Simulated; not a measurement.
# CHAl+ (doublet): inputs that go wrong

2 inputs are run for CHAl+ (doublet) as typed; the log has to tell whether the result can be used and what must change.

Method: the settings change from run to run; program: unnamed code, Gaussian basis.

16 further runs of the same task are left out: 7 that didn't finish, 9 set aside as unsound or not needed.

## 1. The system

The geometry is a PBE0/def2-TZVP stationary point (not a proven minimum) of the parent state, kept for this charge and spin.

3 atoms, charge 1, spin multiplicity 2.

Atoms are counted from 1 here; the program's logs count them from 0.

Bond lengths: Al1–C2 1.924 Å, Al1–H3 1.591 Å. Angles: C2–Al1–H3 180.0°.

Coordinates:

```xyz
3

Al    0.0000    0.0000    0.1108
C     0.0000    0.0000   -1.8127
H     0.0000    0.0000    1.7019
```

## 2. Attempt 1

in.yaml

```yaml
crystal:
  periodic: [false, false, false]
  atoms:
    - {symbol: Al, position_ang: [0.000000, 0.000000, 0.110806]}
    - {symbol: C, position_ang: [0.000000, 0.000000, -1.812723]}
    - {symbol: H, position_ang: [0.000000, 0.000000, 1.701917]}
basis:
  gaussian: {orbitals: 6-31G}
total_charge: 1
magnetization: {spin_polarized: false, initial_magnetization: 1}
correlation: {method: sc_nevpt2, electrons: all, active_space: {window: {electrons: 3, orbitals: 3}, states: [{multiplicity: 2, weights: [0]}]}}
```

Started as:

```sh
> dft run in.yaml --threads 1 --pin off --events-out ev --progress --plain --max-ram 2393MiB
```

The log of the run:

```text
Error: set 0 asks for 1 states and needs as many positive weights; it has [0.0]
```

Wall time 0.03 s (1 thread of Intel Xeon Platinum 8488C, shared host).

What is wrong: The run was refused. The list of states asked for (weights, spin or count) can't be met. To mend it, mend what the message names.

## 3. Attempt 2

in.yaml

```yaml
crystal:
  periodic: [false, false, false]
  atoms:
    - {symbol: Al, position_ang: [0.050000, 0.000000, -1.812723]}
    - {symbol: C, position_ang: [0.000000, 0.000000, -1.812723]}
    - {symbol: H, position_ang: [0.000000, 0.000000, 1.701917]}
basis:
  gaussian: {orbitals: 6-31G}
total_charge: 1
magnetization: {spin_polarized: false, initial_magnetization: 1}
correlation: {active_space: {ras: {orbitals: [3, 1, 14], electrons: 7, max_holes: 2, max_particles: 2}, fixed_orbitals: true}}
```

The command is unchanged.

The log of the run:

```text
Functional definition: HF
  name "HF"
  cite "Fock, Z. Phys. 61, 126 (1930) doi:10.1007/BF01340294"
  parent pbe
  exchange = exact_x
  correlation = 0
301 factors; integrals over basis functions are off by at most 4.4e-4 eV
mean field evaluation 1: about 8996.2610 eV, gradient 1.1e2 eV
mean field evaluation 2: about 8995.9479 eV, gradient 1.1e2 eV
mean field evaluation 4: about 8993.0936 eV, gradient 8.0e-1 eV
mean field evaluation 8: about 8993.0858 eV, gradient 4.2e-5 eV
a density is far from that of the atoms, so the factors are made again for it
338 factors; integrals over basis functions are off by at most 2.8e-4 eV
mean field evaluation 16: about 8993.0832 eV, gradient 2.6e-4 eV
mean field 8993.08323204 eV, 330.4897130466 hartree, gradient 1.1e-6 eV, S^2 0.750000; 1 other end points of the search recorded, 0 dependent functions left out
reference 8993.08323204 eV, 330.4897130466 hartree; 10, 9 occupied and 14, 15 virtual orbitals, 338 factors
state 8992.61857416 eV, 330.4726371848 hartree
Total energy: 8992.61857416 eV, 330.4726371848 hartree
```

Run time: 0.36 s. Hardware: 1 thread of Intel Xeon Platinum 8488C, shared host.

What is wrong: The run converged, which proves nothing about the input. One atom lies on top of another. The shortest distance is 0.05 Å, against 1.59 Å in the geometry of step 1. Its energy belongs to another geometry. Fix: restore its position.

## 4. Summary

| attempt | level | ended | cause | time |
| --- | --- | --- | --- | --- |
| 1 | NEVPT2(3,3)/6-31G | refused | the list of states asked for (weights, spin or count) can't be met | 0.03 s |
| 2 | CISD/6-31G | converged | one atom lies on top of another | 0.36 s |

1 refused, 1 converged. The input that converges on a wrong geometry or spin is the dangerous one: no error points at it, so geometry and ⟨S²⟩ have to be checked.
